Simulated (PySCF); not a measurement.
**Reproducing measurements on F2**

**Experimental background.**

From NIST CCCBDB Release 22 (SRD 101), experimental polarizabilities, for the gas: mean polarisability 1.16 Å³.

NIST CCCBDB lists, for the gas: vertical first ionisation energy 15.7 eV.

From Chong, Molecules 2021, 26, 1947 (electron spectra of vapor-phase indole and four azaindoles), for the gas: F 1s binding energy of F1/F2 696.69 eV.

Jolly, The use of core electron binding energies as bench marks for the comparison of valence shell ionization potentials, LBL-11396 (1980); values from Bakke, Chen, Jolly 1980 lists, for the gas: F 1s binding energy of F1/F2 696.66 eV.

How close the calculation comes is told at the end.

F2.
Atom-mapped SMILES: `[F:1][F:2]`

Structure used (PBE0-D3(BJ)/def2-TZVP), in Å, numbered top down from 1:
```
atom  x, y, z in Å
F1     0.6964   -0.0280    0.0011
F2    -0.6789   -0.0008   -0.0132
```

Runs made with PySCF (gas phase, on this PBE0-D3(BJ)/def2-TZVP geometry; non-relativistic but for the core-level run):

| level | job | basis functions | wall time |
| --- | --- | --- | --- |
| CAM-B3LYP/aug-cc-pVTZ | 10 singlets by full TDDFT, 4 Tamm–Dancoff triplets, polarisability | 92 | 1.8 s |
| PBE0/aug-cc-pVTZ | 10 singlets by full TDDFT, 4 Tamm–Dancoff triplets, polarisability, dynamic polarisability, density and orbital grids written | 92 | 2.7 s |
| wB97X-D/aug-cc-pVTZ | 10 singlets by full TDDFT, 4 Tamm–Dancoff triplets, polarisability, ΔSCF ions | 92 | 4.5 s |
| B97-2/pcSseg-2 | shieldings | 72 | 0.99 s |
| delta-SCF UKS SCAN, pcX-3 on the ionised atom, pcseg-2 elsewhere, spin-free X2C | ΔSCF core ionisation, 1 hole | 114 | 1.9 s |

Hardware: one thread, Intel Xeon Platinum 8259CL at 2.50 GHz (x86_64), no GPU, shared host.

Results beside the measurements:

**Mean polarisability.** Measured: 1.16 Å³ (NIST CCCBDB Release 22 (SRD 101), experimental polarizabilities).

```
                level  computed (Å³)  computed − measured (Å³)  % (from the printed values)
CAM-B3LYP/aug-cc-pVTZ           1.20                     +0.04                           +3
     PBE0/aug-cc-pVTZ           1.19                     +0.03                           +3
  wB97X-D/aug-cc-pVTZ           1.21                     +0.05                           +4
```

Closest is PBE0/aug-cc-pVTZ (+0.03 Å³), furthest wB97X-D/aug-cc-pVTZ (+0.05 Å³); one molecule doesn't rank methods. All 3 levels lie above the measurement. The computed values are static and purely electronic, with core orbitals frozen in the response (1 au = 0.148185 Å³). The table of measured values doesn't say here whether a value is static or optical, or holds a vibrational part.

**Vertical first ionisation energy.** Measured: 15.7 eV (NIST CCCBDB).

```
                         level  computed (eV)  computed − measured (eV)
      ΔSCF wB97X-D/aug-cc-pVTZ          15.73                     +0.03
−ε(HOMO) CAM-B3LYP/aug-cc-pVTZ          13.33                     -2.37
     −ε(HOMO) PBE0/aug-cc-pVTZ          11.66                     -4.04
  −ε(HOMO) wB97X-D/aug-cc-pVTZ          13.63                     -2.07
       −ε(HOMO) B97-2/pcSseg-2          11.30                     -4.40
```

The computed energies are vertical. Orbital energies are listed beside them and aren't ranked.

**Core binding energies.** PySCF, delta-SCF UKS SCAN, pcX-3 on the ionised atom, pcseg-2 elsewhere, spin-free X2C.

```
level and atom  computed (eV)      measured (eV)  computed − measured (eV)
   F 1s, F1/F2         696.44  696.69 and 696.66                     -0.25
```

Sources, in the order of the opening: Chong, Molecules 2021, 26, 1947 (electron spectra of vapor-phase indole and four azaindoles); Jolly, The use of core electron binding energies as bench marks for the comparison of valence shell ionization potentials, LBL-11396 (1980); values from Bakke, Chen, Jolly 1980. The computed values are vertical, without vibrational structure; measured positions hang on the energy calibration. Atoms equivalent by their bonding share one computed value, that of the first of them.

No measured geometry was used, and the causes of the misses weren't examined.
